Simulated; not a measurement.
# C₃HN: geometry and frequencies at several levels

The task, for C₃HN: geometry and frequencies at several levels.

Method: the levels named in each step.

## (1) The structure to begin with

Bond lengths: C1–C2 1.204 Å, C2–C3 1.365 Å, C3–N4 1.148 Å, C1–H5 1.050 Å. Angles: C1–C2–C3 180.0°, C2–C1–H5 180.0°, C2–C3–N4 180.0°.

As a file:

```xyz
5

C     0.0000    0.0000   -1.2882
C     0.0000    0.0000   -0.0843
C     0.0000    0.0000    1.2812
N     0.0000    0.0000    2.4292
H     0.0000    0.0000   -2.3379
```

## (2) A rough first relaxation, PBE-D4/def2-SVP

input.yaml reads:

```yaml
crystal:
  periodic: [false, false, false]
  atoms:
    - { symbol: C, position_ang: [0.0, 0.0, -1.28821] }
    - { symbol: C, position_ang: [0.0, 0.0, -0.08427] }
    - { symbol: C, position_ang: [0.0, 0.0, 1.28116] }
    - { symbol: "N", position_ang: [0.0, 0.0, 2.4292] }
    - { symbol: H, position_ang: [0.0, 0.0, -2.33788] }
basis:
  gaussian: { orbitals: def2-SVP }
hamiltonian:
  xc: pbe
  dispersion: d4
relax:
  f_tol: 0.03
  max_steps: 200
```

Started as:

```
$ dft run input.yaml --threads 2 --pin off --max-ram 5120MiB --backend cpu --events-out ev --progress --plain --runs-dir out
```

After this run come: Relaxation, HF/STO-3G; Frequencies, HF/STO-3G; Relaxation, HF/6-31G*; Frequencies, HF/6-31G*; Relaxation, LDA/def2-SVP; Frequencies, LDA/def2-SVP; Relaxation, PBE-D4/def2-SVP; Frequencies, PBE-D4/def2-SVP; Relaxation, PBE0-D4/def2-TZVPP; Relaxation, MP2/def2-TZVPP; Frequencies, MP2/def2-TZVPP.

**Question.** What will these runs give? Wanted: C1–C2 at MP2/def2-TZVPP; C2–C3 at MP2/def2-TZVPP; C3–N4 at MP2/def2-TZVPP; frequencies at MP2/def2-TZVPP.

**Answer**, as computed:

| quantity | value |
| --- | --- |
| C1–C2 at MP2/def2-TZVPP | 1.217 Å |
| C2–C3 at MP2/def2-TZVPP | 1.373 Å |
| C3–N4 at MP2/def2-TZVPP | 1.176 Å |
| frequencies at MP2/def2-TZVPP | 229 to 3484 cm⁻¹ |

In words: The C–C distance spreads over 0.052 Å, from HF/STO-3G (shortest) to PBE-D4/def2-SVP. The geometry at MP2/def2-TZVPP gives a rotational constant B of 4503.1 MHz for the commonest isotopes; measured is 4550.62 MHz (“Rotational and high-resolution infrared spectrum of HC3N: global ro-vibrational analysis and improved line catalogue for astrophysical observations”, 2017, arxiv:1711.08592), a miss of -1.0 %. Ground-state constants hold zero-point motion. The misses by level: HF/STO-3G -0.6 % (5.3 s); HF/6-31G* +1.2 % (12 s); LDA/def2-SVP -0.8 % (6.8 s); PBE-D4/def2-SVP -1.8 % (6.8 s); PBE0-D4/def2-TZVPP +0.9 % (35 s); MP2/def2-TZVPP -1.0 % (78 s). Against the measured dipole moment of C3HN, 3.72 D (NIST CCCBDB Release 22 (SRD 101), experimental dipoles), the calculated 3.75 D is off by +0.8 %. That is MP2/def2-TZVPP. No mode is imaginary, so the geometry is a minimum.

**Sources of the measured values.**

“Rotational and high-resolution infrared spectrum of HC3N: global ro-vibrational analysis and improved line catalogue for astrophysical observations”, 2017, arxiv:1711.08592 reports, for the gas of C3HN: rotational constant 4550.62 ± 0.00017 MHz.

NIST CCCBDB Release 22 (SRD 101), experimental dipoles reports, for the gas of C3HN: dipole moment 3.72 D.

Run times: 10 of the runs behind this (inputs of 5 atoms) took 3.6 s to 3.4 min of wall time each (median 15 s), on 2 threads of Intel Xeon at 2.5 GHz (Skylake/Cascade Lake). Of these: PBE-D4/def2-SVP relaxation, 4 s; LDA/def2-SVP relaxation, 4.2 s; LDA/def2-SVP vibrational analysis, 19 s; PBE-D4/def2-SVP vibrational analysis, 24 s; MP2/def2-TZVPP relaxation, 42 s; MP2/def2-TZVPP vibrational analysis, 3.4 min. The times give a sense of scale, and aren't a controlled comparison. The hosts were shared, and the program was a development build.
